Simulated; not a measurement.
# O3 (ozone): levels of theory compared

Aim: a comparison of 4 runs (UHF/STO-3G, HSE06/STO-3G, UPBE0/STO-3G, wB97X/STO-3G) of O3 (ozone). 

Program for the calculation: unnamed code.

38 further runs of the same task are left out: 19 that didn't finish, 19 set aside as unsound or not needed.

**What is known from experiment.**

Q: Where does the antisymmetric stretch lie?
A: Infrared absorption in solid neon puts ν₃ at 1039 cm⁻¹ at 6.3 K [2] and at 1040.0 cm⁻¹ at 6.5 K [3]. Ozone formed when fragments of H₂O were deposited on a substrate at 10 K absorbs at 1040 cm⁻¹ [1]. These values agree within 1 cm⁻¹, although the surroundings differ.

Q: And the symmetric stretch?
A: A weak band at 1107 cm⁻¹, seen in neon at 6.3 K after laser vaporization of amorphous Mg₂SiO₄, is assigned to ν₁; the ν₁ + ν₃ combination was not seen [2].

Q: Can these bands be compared with harmonic frequencies?
A: Not directly. They are anharmonic fundamentals, and the harmonic values lie higher, by some 50 cm⁻¹ for ν₃ and 30 cm⁻¹ for ν₁.

Q: What are the rotational constants?
A: For gaseous ¹⁷O₃, high-resolution infrared spectra give A = 3.2955, B = 0.4154 and C = 0.3682 cm⁻¹ [4]. For ¹⁶O₃ the same paper quotes 3.5000, 0.4413 and 0.3909 cm⁻¹ from earlier work [4]. Both sets belong to the (001) state, with one quantum in ν₃, and so describe neither the ground state nor the equilibrium geometry. The heavier isotope accounts for the smaller constants of ¹⁷O₃.

Q: Where is the strong ultraviolet absorption?
A: The Hartley band was found at 257 nm in ozone ice, made at 22 K by irradiating a 1:1 mixture of solid O₂ and N₂ with 1 keV electrons [5]. This is a value for a molecular solid, not for the free molecule.

Sources

[1] "Water Formation through a Quantum Tunneling Surface Reaction, OH + H2, at 10 K" (2012, arXiv:1202.1035)
[2] "Cold condensation of dust in the ISM" (2015, arXiv:1502.00388)
[3] "Separate silicate and carbonaceous solids formed from mixed atomic and molecular species diffusing in neon ice" (2020, arXiv:2002.10728)
[4] "High Resolution Infrared Spectroscopy in Support of Ozone Atmospheric Monitoring and Validation of the Potential Energy Function" (2022, doi:10.3390/molecules27030911)
[5] "Vacuum ultraviolet photoabsorption spectroscopy of space-related ices: 1 keV electron irradiation of nitrogen- and oxygen-rich ices" (2020, arXiv:2008.01783)

This is context; the session makes no direct comparison.

## Step 1: The molecule

O3: 3 atoms, total charge 0, spin state singlet. SMILES: `O=[O+][O-]`. The O3–O2 distance was set to 3.095 Å, away from the relaxed value. At this shape a bond of the SMILES string is far longer than usual.

Bond lengths: O1–O2 1.238 Å.

## Step 2: A single-point energy at UHF/STO-3G (run 1)

Contents of job.yaml:

```yaml
basis:
  gaussian: {orbitals: STO-3G}
crystal:
  periodic: [false, false, false]
  atoms:
    - {symbol: O, position_ang: [1.435063, -2.292589, 0.545553]}
    - {symbol: O, position_ang: [0.357463, -2.074289, -0.023347]}
    - {symbol: O, position_ang: [-0.619800, 0.853500, -0.250100]}
total_charge: 0
magnetization: {spin_polarized: true}
hamiltonian: {xc: hf}
accuracy: high
```

On the command line:

```console
dft run job.yaml --threads 1 --pin off --max-ram 2610MiB --events-out events.jsonl --progress --plain --runs-dir runs
```

The program printed, cut to the lines that bear on the results:

```text
Warning: RAYON_NUM_THREADS=1 ignored (pool sized by the plan → 1); use --threads N
Functional definition: HF
  name "HF"
[...]
227 factors; integrals over basis functions are off by at most 4.8e-8 eV
[...]
mean field -6025.75897230 eV, -221.4425578258 hartree, gradient 2.5e-8 eV, S^2 2.003168; 12 other end points of the search recorded, 0 dependent functions left out
reference -6025.75897230 eV, -221.4425578258 hartree; 12, 12 occupied and 3, 3 virtual orbitals, 227 factors
Total energy: -6025.75897230 eV, -221.4425578258 hartree
```

Run time: 1.1 s. Hardware: 1 thread of Arm Neoverse V1, shared host.

## Step 3: The energy at HSE06/STO-3G (run 2)

Contents of in.yaml:

```yaml
crystal:
  periodic: [false, false, false]
  atoms:
    - symbol: O
      position_ang: [1.435063, -2.292589, 0.545553]
    - symbol: O
      position_ang: [0.357463, -2.074289, -0.023347]
    - symbol: O
      position_ang: [-0.619800, 0.853500, -0.250100]
basis:
  gaussian:
    orbitals: STO-3G
hamiltonian:
  xc: {name: HSE06}
accuracy: high
```

On the command line:

```console
dft run in.yaml --threads 1 --pin off --max-ram 2610MiB --events-out events.jsonl --progress --plain --runs-dir runs
```

The program printed:

```text
Warning: RAYON_NUM_THREADS=1 ignored (pool sized by the plan → 1); use --threads N
Functional definition: HSE06
  name "HSE06"
  parameter a = 0.25
  parameter omega = 0.11/bohr
  exchange = pbe_x - a*pbe_x_sr(omega) + a*exact_x_sr(omega)
  correlation = pbe_c
227 factors; integrals over basis functions are off by at most 4.8e-8 eV
45 factors; integrals over basis functions are off by at most 5.2e-10 eV
mean field evaluation 1: about -5985.2151 eV, gradient 1.6e1 eV
mean field evaluation 2: about -5772.8184 eV, gradient 1.2e1 eV
mean field evaluation 4: about -5979.9414 eV, gradient 5.2e1 eV
mean field evaluation 8: about -6037.3263 eV, gradient 1.5e1 eV
mean field evaluation 16: about -6038.9671 eV, gradient 6.7e-4 eV
mean field evaluation 32: about -6038.9608 eV, gradient 4.4e-1 eV
mean field -6038.96712429 eV, -221.9279484586 hartree, gradient 1.5e-8 eV, S^2 0.000000; 4 other end points of the search recorded, 0 dependent functions left out
reference -6038.96712514 eV, -221.9279484900 hartree; 12, 12 occupied and 3, 3 virtual orbitals, 227 factors
Total energy: -6038.96712514 eV, -221.9279484900 hartree
```

It took 3.6 s on 1 thread of Arm Neoverse V1, shared host.

Run 3 isn't shown in full; the table further down has it.

## Step 4: A single-point energy at wB97X/STO-3G (run 4)

Contents of job.yaml:

```yaml
crystal:
  periodic: [false, false, false]
  atoms:
    - {symbol: O, position_ang: [1.435063, -2.292589, 0.545553]}
    - {symbol: O, position_ang: [0.357463, -2.074289, -0.023347]}
    - {symbol: O, position_ang: [-0.619800, 0.853500, -0.250100]}
basis:
  gaussian:
    orbitals: STO-3G
hamiltonian:
  xc: {name: wB97X}
total_charge: 0
accuracy: high
```

On the command line:

```console
dft run job.yaml --threads 1 --pin off --max-ram 2610MiB --events-out events.jsonl --progress --plain --runs-dir runs
```

The program printed, cut to the lines that bear on the results:

```text
Warning: RAYON_NUM_THREADS=1 ignored (pool sized by the plan → 1); use --threads N
Functional definition: wB97X
  name "wB97X"
[...]
      + exact_x_lr(omega)
[...]
      + integral(e_c_pw_opposite_spin*poly(b97_u_opposite, 1, cos1, cos2, cos3, cos4))
227 factors; integrals over basis functions are off by at most 4.8e-8 eV
117 factors; integrals over basis functions are off by at most 1.6e-9 eV
[...]
mean field -6044.21079425 eV, -222.1206497754 hartree, gradient 2.2e-8 eV, S^2 0.000000; 4 other end points of the search recorded, 0 dependent functions left out
reference -6044.21079361 eV, -222.1206497520 hartree; 12, 12 occupied and 3, 3 virtual orbitals, 227 factors
Total energy: -6044.21079361 eV, -222.1206497520 hartree
```

Wall time 16 s (1 thread of Arm Neoverse V1, shared host); peak memory 0.18 GiB.

## Step 5: All runs side by side

| run | level | energy (Eh) | wall time |
| --- | --- | --- | --- |
| 1 | UHF/STO-3G | -221.442558 | 1.1 s |
| 2 | HSE06/STO-3G | -221.927948 | 3.6 s |
| 3 | UPBE0/STO-3G | -222.134714 | 27 s |
| 4 | wB97X/STO-3G | -222.120650 | 16 s |

## Step 6: What came out

```
           quantity          value
run 4: total energy  -222.12065 Eh
```

In words: Totals of different functionals can't be ranked against each other. In runs 1, 2, 3, 4 the basis is minimal, so the values are rough. In runs 2, 4 a closed-shell determinant meets a far-stretched bond, which it describes badly. Spin contamination of the reference: run 1 ⟨S²⟩ = 2.00, run 3 ⟨S²⟩ = 2.00. Where it is this large, the reference is a mixture of spin states, and values that rest on it are in doubt. All runs together took 48 s, the longest 27 s.
